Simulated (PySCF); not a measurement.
**CHF3S: NMR shifts at several levels of theory**

Aim: compute the NMR shifts of CHF3S (`FC(F)(F)S`) at several levels, and see how far they spread and what each costs.

Computed with PySCF 2.14.0, with density-fitted response routines of our own, on a single molecule in the gas phase. Atoms count from 0, in the outputs and in this text.

**What was measured.**

From Wikipedia, Fluorine-19 nuclear magnetic resonance spectroscopy: 19F shift of F0, F2, F3 against CFCl3 (phase not stated) -32 ppm.

How close the calculation comes is told below.

## Step 1: Starting geometry

6 atoms, charge 0, multiplicity 1; geometry from: MMFF94s.

Bonds of the start (Å): F0–C1 1.35, C1–F2 1.35, C1–F3 1.35, C1–S4 1.78, S4–H5 1.34.

## Step 2: Relaxing the molecule at PBE0-D3(BJ)/def2-SVP

What the job is given:

```
{"job": {"xc": "PBE0", "basis": "def2-SVP", "d3": "d3bj", "grid": 1, "kind": "geom"}, "charge": 0, "multiplicity": 1}
F     -0.809139     0.369214     1.135416
C     -0.415012     0.007018    -0.106926
F     -0.288365     1.139886    -0.835284
F     -1.409099    -0.725483    -0.656076
S      1.120028    -0.894677    -0.053900
H      1.801588     0.104041     0.516771
```

Standard output:

```text
step   0  E = -735.57866204  max force = 0.023042
step   1  E = -735.58058031  max force = 0.005735
step   2  E = -735.58088902  max force = 0.003546
step   3  E = -735.58100279  max force = 0.001450
step   4  E = -735.58105800  max force = 0.000656
step   5  E = -735.58112315  max force = 0.001761
step   6  E = -735.58114195  max force = 0.001291
step   7  E = -735.58114768  max force = 0.000295
optimisation converged
```

Wall time 13 s (1 thread, shared host).

The steps of the relaxation:

```tsv
step	energy from step 0 (eV)	largest force component (eV/Å)
0	0.0000	1.1849
1	-0.0522	0.2949
2	-0.0606	0.1823
3	-0.0637	0.0746
4	-0.0652	0.0337
5	-0.0670	0.0906
6	-0.0675	0.0664
7	-0.0676	0.0152
```

Close pairs (by a distance rule), those that changed most:

```tsv
bond	before (Å)	after (Å)	change (Å)
C1–S4	1.781	1.811	+0.030
C1–F3	1.351	1.326	-0.025
C1–F2	1.353	1.329	-0.024
F0–C1	1.353	1.330	-0.023
S4–H5	1.337	1.350	+0.013
```

The final coordinates are the input of the step that follows.

```tsv
at the end point	value
point group (found at 0.08 Å tolerance)	Cs
rotational constants (GHz, main isotopes)	5.647, 3.276, 3.221
dipole moment (D)	1.43
```

## Step 3: Nuclear shieldings: PBE0/cc-pVDZ

What the job is given:

```
{"job": {"kind": "nmr", "xc": "PBE0", "basis": "cc-pVDZ", "pop": true}, "charge": 0, "multiplicity": 1}
F     -1.145712     0.201981     0.852479
C     -0.370348     0.073873    -0.220161
F     -0.052332     1.300594    -0.620425
F     -1.074047    -0.511804    -1.180036
S      1.090957    -0.945985     0.103025
H      1.551482    -0.118661     1.065118
```

With the program's defaults for keys left out, this is: GIAO PBE0/cc-pVDZ NMR shielding, non-relativistic, gas phase.

Standard output:

```text
coarse grid: 6592 points
cycle   1  E = -735.8255490489  dE =  8.501e-01  |g| = 9.070e-01  |ddm| = 4.174e+00
cycle   2  E = -735.6517784387  dE =  1.738e-01  |g| = 1.385e+00  |ddm| = 3.015e+00
cycle   3  E = -735.9736479405  dE = -3.219e-01  |g| = 4.049e-02  |ddm| = 1.835e+00
cycle   4  E = -735.9739997992  dE = -3.519e-04  |g| = 2.162e-02  |ddm| = 1.190e-01
cycle   5  E = -735.9741379743  dE = -1.382e-04  |g| = 2.746e-03  |ddm| = 4.119e-02
cycle   6  E = -735.9741389461  dE = -9.719e-07  |g| = 1.171e-03  |ddm| = 4.053e-03
final grid: 63144 points
cycle   7  E = -735.9808176144  dE = -2.213e-05  |g| = 6.401e-03  |ddm| = 3.873e-02
cycle   8  E = -735.9808120421  dE =  5.572e-06  |g| = 8.544e-03  |ddm| = 2.358e-02
cycle   9  E = -735.9808261862  dE = -1.414e-05  |g| = 6.047e-04  |ddm| = 1.256e-02
cycle  10  E = -735.9808262741  dE = -8.791e-08  |g| = 1.264e-04  |ddm| = 1.581e-03
cycle  11  E = -735.9808262772  dE = -3.065e-09  |g| = 4.155e-05  |ddm| = 2.565e-04
cycle  12  E = -735.9808262776  dE = -3.872e-10  |g| = 7.215e-06  |ddm| = 6.938e-05
converged SCF energy = -735.9808262776

GIAO shielding tensors (ppm)
atom      isotropic    diamagn.    paramagn.     s11        s22        s33       span
  0 F      232.918     471.813    -238.895    168.522    203.533    326.699    158.177
  1 C       61.905     244.816    -182.911     46.132     66.576     73.006     26.874
  2 F      233.127     471.799    -238.672    168.915    204.103    326.364    157.449
  3 F      255.504     470.037    -214.532    186.813    244.208    335.492    148.679
  4 S      534.283    1055.553    -521.269    291.269    500.030    811.551    520.281
  5 H       28.558      29.343      -0.785     22.692     26.736     36.246     13.554
```

Wall time 4 s (1 thread, shared host).

Shifts follow as δ = σ(reference) − σ, with reference shieldings (ppm) from runs at the same level and on the same kind of geometry: 1H TMS 31.29, 13C TMS 196.8, 19F CFCl3 200.9, 33S CS2 549. The references are single molecules in the gas phase, so shifts against H2O, NH3, PH3, H3PO4 or CFCl3 are not on the usual liquid scales and can be off by tens of ppm. Atoms listed in one row are averaged.

```tsv
atoms	environment	σ (ppm)	δ (ppm)	measured
C1	CF3 carbon	61.9	134.9	–
H5	hydrogen on a thiol sulfur	28.56	2.73	–
F0, F2, F3	fluorine of an SCF3 group	240.5	-39.6	-32.0
S4	thiol sulfur	534	15	–
```

Measured values: Wikipedia, Fluorine-19 nuclear magnetic resonance spectroscopy, against CFCl3.

Charges from the same density, by scheme (e):

```tsv
atoms	Mulliken	IAO	Hirshfeld	ESP fit
F0, F2, F3	-0.15	-0.26	-0.08	-0.06
C1	0.39	0.71	0.23	0.15
S4	-0.06	-0.04	-0.05	-0.18
```

Mayer bond orders: F0–C1 1.17, C1–F2 1.17, C1–F3 1.17, C1–S4 1.06.

## Step 4: Shielding tensors: PBE0/cc-pVTZ

Same as in step 3 but for these lines:

```diff
@@ -1,2 +1,2 @@
-{"job": {"kind": "nmr", "xc": "PBE0", "basis": "cc-pVDZ", "pop": true}, "charge": 0, "multiplicity": 1}
+{"job": {"kind": "nmr", "xc": "PBE0", "basis": "cc-pVTZ", "pop": true}, "charge": 0, "multiplicity": 1}
 F     -1.145712     0.201981     0.852479
```

Level: GIAO PBE0/cc-pVTZ NMR shielding, non-relativistic, gas phase.

Standard output:

```text
coarse grid: 6592 points
cycle   1  E = -735.9699597844  dE =  8.243e-01  |g| = 8.970e-01  |ddm| = 4.068e+00
cycle   2  E = -735.8009172109  dE =  1.690e-01  |g| = 1.416e+00  |ddm| = 2.433e+00
cycle   3  E = -736.1037160832  dE = -3.028e-01  |g| = 4.069e-02  |ddm| = 1.486e+00
cycle   4  E = -736.1039868561  dE = -2.708e-04  |g| = 2.667e-02  |ddm| = 9.939e-02
cycle   5  E = -736.1041780090  dE = -1.912e-04  |g| = 3.480e-03  |ddm| = 3.747e-02
cycle   6  E = -736.1041795550  dE = -1.546e-06  |g| = 1.335e-03  |ddm| = 4.268e-03
final grid: 63144 points
cycle   7  E = -736.1117418398  dE = -4.909e-05  |g| = 6.917e-03  |ddm| = 3.332e-02
cycle   8  E = -736.1117366730  dE =  5.167e-06  |g| = 8.732e-03  |ddm| = 1.923e-02
cycle   9  E = -736.1117504877  dE = -1.381e-05  |g| = 9.349e-04  |ddm| = 1.073e-02
cycle  10  E = -736.1117506415  dE = -1.538e-07  |g| = 1.912e-04  |ddm| = 1.242e-03
cycle  11  E = -736.1117506479  dE = -6.370e-09  |g| = 6.519e-05  |ddm| = 3.092e-04
cycle  12  E = -736.1117506488  dE = -8.837e-10  |g| = 1.081e-05  |ddm| = 8.464e-05
converged SCF energy = -736.1117506488

GIAO shielding tensors (ppm)
atom      isotropic    diamagn.    paramagn.     s11        s22        s33       span
  0 F      213.607     470.858    -257.251    141.426    181.449    317.945    176.519
  1 C       48.273     239.100    -190.827     32.412     54.125     58.281     25.870
  2 F      213.798     470.851    -257.053    141.815    181.998    317.581    175.766
  3 F      235.536     469.041    -233.505    158.480    221.296    326.833    168.353
  4 S      497.603    1055.958    -558.355    228.239    465.711    798.859    570.621
  5 H       28.103      29.937      -1.834     22.618     26.356     35.336     12.718
```

Run time: 9.8 s. Hardware: 1 thread, shared host.

This run: δ C1 139.0, F0 -38.4, S4 27, H5 3.19 ppm (means over like atoms).

## Step 5: Nuclear shieldings: PBE0/aug-cc-pVDZ

Same as in step 4 but for these lines:

```diff
@@ -1,2 +1,2 @@
-{"job": {"kind": "nmr", "xc": "PBE0", "basis": "cc-pVTZ", "pop": true}, "charge": 0, "multiplicity": 1}
+{"job": {"kind": "nmr", "xc": "PBE0", "basis": "aug-cc-pVDZ", "pop": true}, "charge": 0, "multiplicity": 1}
 F     -1.145712     0.201981     0.852479
```

Method: GIAO PBE0/aug-cc-pVDZ NMR shielding, non-relativistic, gas phase.

Standard output:

```text
coarse grid: 6592 points
cycle   1  E = -735.8806147779  dE =  8.491e-01  |g| = 8.262e-01  |ddm| = 4.003e+00
cycle   2  E = -735.7314208420  dE =  1.492e-01  |g| = 1.281e+00  |ddm| = 2.540e+00
cycle   3  E = -736.0061704577  dE = -2.747e-01  |g| = 3.764e-02  |ddm| = 1.546e+00
cycle   4  E = -736.0064522553  dE = -2.818e-04  |g| = 2.145e-02  |ddm| = 1.027e-01
cycle   5  E = -736.0065831068  dE = -1.309e-04  |g| = 3.264e-03  |ddm| = 4.026e-02
cycle   6  E = -736.0065849789  dE = -1.872e-06  |g| = 1.127e-03  |ddm| = 5.032e-03
final grid: 63144 points
cycle   7  E = -736.0132987850  dE = -2.458e-05  |g| = 6.232e-03  |ddm| = 6.014e-02
cycle   8  E = -736.0132933269  dE =  5.458e-06  |g| = 8.473e-03  |ddm| = 2.046e-02
cycle   9  E = -736.0133063955  dE = -1.307e-05  |g| = 6.002e-04  |ddm| = 1.091e-02
cycle  10  E = -736.0133064802  dE = -8.472e-08  |g| = 1.373e-04  |ddm| = 1.418e-03
cycle  11  E = -736.0133064837  dE = -3.483e-09  |g| = 4.963e-05  |ddm| = 2.464e-04
cycle  12  E = -736.0133064842  dE = -4.657e-10  |g| = 1.325e-05  |ddm| = 6.904e-05
converged SCF energy = -736.0133064842

GIAO shielding tensors (ppm)
atom      isotropic    diamagn.    paramagn.     s11        s22        s33       span
  0 F      224.711     469.475    -244.763    156.825    192.395    324.914    168.089
  1 C       60.437     239.161    -178.724     44.457     66.777     70.076     25.619
  2 F      224.894     469.439    -244.545    157.207    192.922    324.554    167.347
  3 F      246.590     469.418    -222.828    174.283    232.511    332.977    158.694
  4 S      521.172    1052.012    -530.840    257.026    494.089    812.403    555.377
  5 H       28.113      26.070       2.043     22.435     26.731     35.174     12.738
```

Run time: 6.8 s. Hardware: 1 thread, shared host.

In short: δ C1 134.7, F0 -37.9, S4 37, H5 3.28 ppm (means over like atoms).

## Step 6: Nuclear shieldings: PBE0/IGLO-III

Same as in step 5 but for these lines:

```diff
@@ -1,2 +1,2 @@
-{"job": {"kind": "nmr", "xc": "PBE0", "basis": "aug-cc-pVDZ", "pop": true}, "charge": 0, "multiplicity": 1}
+{"job": {"kind": "nmr", "xc": "PBE0", "basis": "IGLO-III", "pop": true}, "charge": 0, "multiplicity": 1}
 F     -1.145712     0.201981     0.852479
```

Level: GIAO PBE0/IGLO-III NMR shielding, non-relativistic, gas phase.

Standard output:

```text
coarse grid: 6592 points
cycle   1  E = -735.9793120559  dE =  8.027e-01  |g| = 9.069e-01  |ddm| = 2.052e+00
cycle   2  E = -735.8096100923  dE =  1.697e-01  |g| = 1.422e+00  |ddm| = 8.798e-01
cycle   3  E = -736.1143573769  dE = -3.047e-01  |g| = 4.523e-02  |ddm| = 5.061e-01
cycle   4  E = -736.1146350088  dE = -2.776e-04  |g| = 2.735e-02  |ddm| = 5.166e-02
cycle   5  E = -736.1148042274  dE = -1.692e-04  |g| = 4.485e-03  |ddm| = 2.182e-02
cycle   6  E = -736.1148065672  dE = -2.340e-06  |g| = 1.511e-03  |ddm| = 2.224e-03
final grid: 63144 points
cycle   7  E = -736.1276289864  dE = -7.723e-05  |g| = 7.401e-03  |ddm| = 3.484e-02
cycle   8  E = -736.1276243607  dE =  4.626e-06  |g| = 8.561e-03  |ddm| = 7.884e-03
cycle   9  E = -736.1276365464  dE = -1.219e-05  |g| = 1.267e-03  |ddm| = 4.434e-03
cycle  10  E = -736.1276367846  dE = -2.382e-07  |g| = 2.656e-04  |ddm| = 6.949e-04
cycle  11  E = -736.1276367945  dE = -9.862e-09  |g| = 1.008e-04  |ddm| = 2.024e-04
cycle  12  E = -736.1276367965  dE = -1.982e-09  |g| = 1.622e-05  |ddm| = 5.556e-05
cycle  13  E = -736.1276367965  dE = -5.298e-11  |g| = 5.907e-06  |ddm| = 1.400e-05
converged SCF energy = -736.1276367965

GIAO shielding tensors (ppm)
atom      isotropic    diamagn.    paramagn.     s11        s22        s33       span
  0 F      207.530     464.530    -257.000    133.590    174.704    314.297    180.708
  1 C       42.066     250.006    -207.940     24.542     48.591     53.066     28.524
  2 F      207.721     464.523    -256.803    133.996    175.257    313.909    179.913
  3 F      229.709     463.035    -233.326    151.779    215.072    322.277    170.498
  4 S      458.168    1056.918    -598.750    158.681    431.742    784.080    625.399
  5 H       27.934      30.610      -2.676     22.386     26.303     35.114     12.729
```

It took 11 s on 1 thread, shared host.

In short: δ C1 141.7, F0 -40.4, S4 61, H5 3.44 ppm (means over like atoms).

## Step 7: Shielding tensors: PBE0/pcSseg-0

Same as in step 6 but for these lines:

```diff
@@ -1,2 +1,2 @@
-{"job": {"kind": "nmr", "xc": "PBE0", "basis": "IGLO-III", "pop": true}, "charge": 0, "multiplicity": 1}
+{"job": {"kind": "nmr", "xc": "PBE0", "basis": "pcSseg-0", "pop": true}, "charge": 0, "multiplicity": 1}
 F     -1.145712     0.201981     0.852479
```

Level: GIAO PBE0/pcSseg-0 NMR shielding, non-relativistic, gas phase.

Standard output:

```text
coarse grid: 6592 points
cycle   1  E = -734.5502405349  dE =  8.501e-01  |g| = 8.660e-01  |ddm| = 2.537e+00
cycle   2  E = -734.3803199969  dE =  1.699e-01  |g| = 1.368e+00  |ddm| = 1.892e+00
cycle   3  E = -734.7203535092  dE = -3.400e-01  |g| = 3.738e-02  |ddm| = 1.044e+00
cycle   4  E = -734.7206748052  dE = -3.213e-04  |g| = 1.726e-02  |ddm| = 6.341e-02
cycle   5  E = -734.7207322882  dE = -5.748e-05  |g| = 3.799e-03  |ddm| = 2.000e-02
cycle   6  E = -734.7207350783  dE = -2.790e-06  |g| = 1.064e-03  |ddm| = 5.126e-03
final grid: 63144 points
cycle   7  E = -734.6880979310  dE = -8.122e-06  |g| = 4.525e-03  |ddm| = 1.721e-02
cycle   8  E = -734.6880968165  dE =  1.114e-06  |g| = 5.043e-03  |ddm| = 1.229e-02
cycle   9  E = -734.6881025580  dE = -5.741e-06  |g| = 4.498e-04  |ddm| = 6.905e-03
cycle  10  E = -734.6881025873  dE = -2.929e-08  |g| = 7.302e-05  |ddm| = 3.664e-04
cycle  11  E = -734.6881025883  dE = -1.075e-09  |g| = 1.772e-05  |ddm| = 1.334e-04
cycle  12  E = -734.6881025884  dE = -7.242e-11  |g| = 2.665e-06  |ddm| = 2.457e-05
converged SCF energy = -734.6881025884

GIAO shielding tensors (ppm)
atom      isotropic    diamagn.    paramagn.     s11        s22        s33       span
  0 F      211.457     475.250    -263.793    134.522    196.500    303.350    168.828
  1 C       37.171     242.354    -205.183     22.641     44.137     44.735     22.094
  2 F      211.641     475.276    -263.635    134.880    197.049    302.995    168.115
  3 F      233.156     473.730    -240.574    155.245    231.807    312.418    157.173
  4 S      514.959    1051.688    -536.729    283.822    471.819    789.236    505.414
  5 H       29.653      27.529       2.124     23.007     28.282     37.669     14.662
```

It took 2.5 s on 1 thread, shared host.

This run: δ C1 156.3, F0 -40.4, S4 0, H5 3.18 ppm (means over like atoms).

## Step 8: Run by run: NMR shifts

Shifts (ppm), means over like atoms, with basis size and wall time (the measured row can stand on another reference than the computed rows):

```tsv
run	C1	H5	F0	S4	functions	time
PBE0/cc-pVDZ	134.9	2.73	-39.6	15	79	4 s
PBE0/cc-pVTZ	139.0	3.19	-38.4	27	168	9.8 s
PBE0/aug-cc-pVDZ	134.7	3.28	-37.9	37	128	6.8 s
PBE0/IGLO-III	141.7	3.44	-40.4	61	194	11 s
PBE0/pcSseg-0	156.3	3.18	-40.4	0	51	2.5 s
measured	–	–	-32.0	–	–	–
```

Measured: Wikipedia, Fluorine-19 nuclear magnetic resonance spectroscopy.

## Step 9: Summary of results

```
                                                                quantity                  value
                                                             point group                     Cs
                                    rotational constants (main isotopes)   5.65, 3.28, 3.22 GHz
                                   13C shifts against TMS (PBE0/cc-pVDZ)              134.9 ppm
                                    1H shifts against TMS (PBE0/cc-pVDZ)               2.73 ppm
19F shifts against CFCl3 (PBE0/cc-pVDZ, means over atoms taken as alike)              -39.6 ppm
                                   33S shifts against CS2 (PBE0/cc-pVDZ)                 15 ppm
                                measured, and computed on the same scale  F0 δ -32.0, -39.6 ppm
                                                range of the shift of S4            0 to 61 ppm
```

Single values in the summary come from the first run of each kind that ended normally (PBE0/cc-pVDZ), which need not be the best level. Relaxing lowered the energy by 0.068 eV in 7 steps; the close pair that moved most is C1–S4, from 1.781 to 1.811 Å. At PBE0/cc-pVDZ: Shielding is most anisotropic at S4 (span 520 ppm, paramagnetic term -521 ppm). The one measured 19F shift is missed by -7.6 ppm (computed less measured, unscaled). Vibration, temperature and solvent are missing from the calculation, so part of the miss against the measured shifts is not the functional's. Across the 5 runs the shift of S4 moves most, between 0 (PBE0/pcSseg-0) and 61 ppm (PBE0/IGLO-III). For the one measured 19F shift, PBE0/aug-cc-pVDZ misses least (5.9 ppm, 6.8 s) and PBE0/pcSseg-0 most (8.4 ppm, 2.5 s). One molecule ranks no method: errors cancel, and vibration and temperature are missing from all runs.
